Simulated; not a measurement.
# AlBHS (doublet): inputs that go wrong

3 inputs are run for AlBHS (doublet) as typed; the log has to tell whether the result can be used and what must change.

Method: the settings change from run to run; program: unnamed code, Gaussian basis.

17 further runs of the same task are left out: 5 that didn't finish, 12 set aside as unsound or not needed. Runs told in other sessions of the task aren't counted.

## 1. The geometry

The geometry is a PBE0/def2-TZVP stationary point (not a proven minimum) of the parent state, kept for this charge and spin.

4 atoms, charge 0, spin multiplicity 2.

Atoms are counted from 1 here; the program's logs count them from 0.

Bond lengths: Al1–S2 2.322 Å, Al1–B3 2.086 Å, S2–B3 1.759 Å, B3–H4 1.184 Å. Angles: S2–Al1–B3 46.7°, Al1–S2–B3 59.6°, Al1–B3–S2 73.8°, Al1–B3–H4 142.4°, S2–B3–H4 143.8°.

## 2. Input 1

in.yaml reads:

```yaml
crystal:
  periodic: [false, false, false]
  atoms:
    - {symbol: Al, position_ang: [0.000000, 0.182013, 1.306388]}
    - {symbol: S, position_ang: [0.000000, 0.338637, -1.010374]}
    - {symbol: B, position_ang: [0.000000, -1.234666, -0.224295]}
    - {symbol: H, position_ang: [0.000000, -2.402343, -0.422520]}
basis:
  gaussian: {orbitals: cc-pVDZ}
magnetization: {spin_polarized: false, initial_magnetization: 1}
correlation: {method: fic_mrcisd_q, electrons: outside_noble_gas}
output: {forces: true}
```

Command:

```sh
$ dft run in.yaml --threads 1 --pin off --events-out ev --progress --plain --max-ram 2393MiB
```

The program printed:

```text
Error: this correlation method needs an active space: name one as the reference
```

Run time: 0.03 s. Hardware: 1 thread of Intel Xeon at 2.60GHz, shared host.

**Diagnosis.** The run was refused. This method needs an active space and has none. Fix: add an active_space block.

## 3. Input 2

in.yaml reads:

```yaml
crystal:
  periodic: [false, false, false]
  atoms:
    - {symbol: Al, position_ang: [0.000000, 0.182013, 1.306388]}
    - {symbol: S, position_ang: [0.000000, 0.338637, -1.010374]}
    - {symbol: B, position_ang: [0.000000, -1.234666, -0.224295]}
    - {symbol: H, position_ang: [0.000000, -2.402343, -0.422520]}
basis:
  gaussian: {orbitals: cc-pVDZ, fitting: {mean_field: def2-universal-jkfit}}
correlation: {method: fic_mrcisd_q, electrons: outside_noble_gas, active_space: {window: {electrons: 3, orbitals: 3}}}
magnetization: {spin_polarized: true, initial_magnetization: 1}
```

The command is unchanged.

The program printed:

```text
Error: invalid value for `correlation.active_space`: it starts from restricted Hartree–Fock orbitals; set hamiltonian.xc: hf without magnetization.spin_polarized
```

Run time: 0.03 s. Hardware: 1 thread of Intel Xeon at 2.60GHz, shared host.

What is wrong: The run was refused. An active space is asked on unrestricted orbitals. Fix: drop spin_polarized: true.

## 4. Input 3

in.yaml reads:

```yaml
crystal:
  periodic: [false, false, false]
  atoms:
    - {symbol: Al, position_ang: [0.000000, 0.343950, 2.468681]}
    - {symbol: S, position_ang: [0.000000, 0.639922, -1.909304]}
    - {symbol: B, position_ang: [0.000000, -2.333148, -0.423850]}
    - {symbol: H, position_ang: [0.000000, -4.539708, -0.798436]}
basis:
  gaussian: {orbitals: cc-pVDZ}
magnetization: {spin_polarized: true, initial_magnetization: 1}
correlation: {method: bccd_t, electrons: valence}
accuracy: high
scf: {lower_state_search: light}
```

Same command.

The program printed:

```text
Functional definition: HF
  name "HF"
  cite "Fock, Z. Phys. 61, 126 (1930) doi:10.1007/BF01340294"
  parent pbe
  exchange = exact_x
  correlation = 0
1107 factors; integrals over basis functions are off by at most 3.8e-9 eV
mean field evaluation 1: about -18067.4922 eV, gradient 2.4e1 eV
mean field evaluation 2: about -18067.5029 eV, gradient 2.4e1 eV
mean field evaluation 4: about -18073.8669 eV, gradient 1.2e1 eV
mean field evaluation 8: about -18078.3912 eV, gradient 9.1e-1 eV
mean field evaluation 16: about -18078.9632 eV, gradient 2.0e0 eV
mean field evaluation 32: about -18079.6444 eV, gradient 7.0e-2 eV
mean field evaluation 64: about -18079.6772 eV, gradient 1.4e-3 eV
mean field evaluation 96: about -18077.7283 eV, gradient 6.2e0 eV
mean field evaluation 128: about -18079.3639 eV, gradient 5.7e-2 eV
mean field evaluation 160: about -18078.4555 eV, gradient 1.8e-1 eV
mean field evaluation 192: about -18078.4843 eV, gradient 1.3e-1 eV
mean field evaluation 224: about -18079.1001 eV, gradient 3.7e-1 eV
mean field evaluation 256: about -18079.4227 eV, gradient 5.4e0 eV
mean field evaluation 288: about -18075.2143 eV, gradient 7.3e0 eV
mean field evaluation 320: about -18079.6454 eV, gradient 2.8e-6 eV
mean field evaluation 352: about -18079.4966 eV, gradient 8.3e-4 eV
mean field evaluation 384: about -18079.5287 eV, gradient 1.1e-1 eV
mean field evaluation 416: about -18079.6605 eV, gradient 7.7e-2 eV
mean field evaluation 448: about -18079.6771 eV, gradient 2.4e-2 eV
mean field evaluation 480: about -18077.6971 eV, gradient 7.9e0 eV
mean field evaluation 512: about -18079.5707 eV, gradient 3.2e-2 eV
mean field evaluation 544: about -18079.6451 eV, gradient 2.4e-1 eV
mean field evaluation 576: about -18079.6763 eV, gradient 6.3e-2 eV
mean field evaluation 608: about -18077.2677 eV, gradient 9.3e0 eV
mean field evaluation 640: about -18078.8788 eV, gradient 1.9e0 eV
mean field evaluation 672: about -18079.2500 eV, gradient 1.9e0 eV
mean field evaluation 704: about -18075.6130 eV, gradient 1.5e1 eV
mean field evaluation 736: about -18074.7819 eV, gradient 9.1e0 eV
mean field evaluation 768: about -18079.6422 eV, gradient 3.8e-2 eV
mean field evaluation 800: about -18078.5021 eV, gradient 3.7e0 eV
mean field evaluation 832: about -18078.3625 eV, gradient 5.7e-1 eV
mean field evaluation 864: about -18079.3608 eV, gradient 5.0e-1 eV
mean field evaluation 896: about -18079.5704 eV, gradient 3.5e-2 eV
mean field evaluation 928: about -18079.1670 eV, gradient 3.1e0 eV
mean field evaluation 960: about -18079.3192 eV, gradient 3.7e-1 eV
mean field evaluation 992: about -18078.9567 eV, gradient 4.0e0 eV
mean field evaluation 1024: about -18079.6245 eV, gradient 2.3e-3 eV
mean field evaluation 1056: about -18079.1893 eV, gradient 1.4e-3 eV
mean field evaluation 1088: about -18079.2434 eV, gradient 8.3e-2 eV
mean field evaluation 1120: about -18079.2538 eV, gradient 1.7e-2 eV
mean field evaluation 1152: about -18079.0173 eV, gradient 2.9e-1 eV
mean field evaluation 1184: about -18079.4354 eV, gradient 1.8e-1 eV
mean field evaluation 1216: about -18077.6084 eV, gradient 2.3e0 eV
mean field evaluation 1248: about -18079.2270 eV, gradient 3.5e-2 eV
mean field evaluation 1280: about -18079.2710 eV, gradient 1.3e-1 eV
mean field evaluation 1312: about -18079.0945 eV, gradient 4.5e-2 eV
mean field evaluation 1344: about -18079.1176 eV, gradient 1.4e-1 eV
mean field evaluation 1376: about -18079.5689 eV, gradient 1.0e-1 eV
mean field evaluation 1408: about -18078.9936 eV, gradient 3.0e-1 eV
mean field evaluation 1440: about -18078.8428 eV, gradient 1.2e0 eV
mean field evaluation 1472: about -18075.7411 eV, gradient 7.8e0 eV
mean field evaluation 1504: about -18078.6987 eV, gradient 1.7e0 eV
mean field evaluation 1536: about -18079.0268 eV, gradient 1.0e0 eV
mean field evaluation 1568: about -18079.0253 eV, gradient 1.7e-1 eV
mean field evaluation 1600: about -18079.3781 eV, gradient 3.7e-1 eV
Error: SIGTERM received: run cancelled behind 1616 evaluations of the mean field
```

It took 79 s on 1 thread of Intel Xeon at 2.60GHz, shared host.

**Diagnosis.** The run was cut at its time limit. The coordinates are scaled by the bohr-ångström factor. The shortest distance is 2.24 Å, against 1.18 Å in the geometry of step 1. To mend it, restore the coordinates in ångström.

## 5. How the runs ended

| input | level | ended | cause | time |
| --- | --- | --- | --- | --- |
| 1 | 'fic_mrcisd_q'/cc-pVDZ | refused | this method needs an active space and has none | 0.03 s |
| 2 | MRCISD+Q(3,3)/cc-pVDZ | refused | an active space is asked on unrestricted orbitals | 0.03 s |
| 3 | BCCD(T) on UHF/cc-pVDZ | cut at its time limit | the coordinates are scaled by the bohr-ångström factor | 79 s |

2 refused, 1 cut at its time limit.
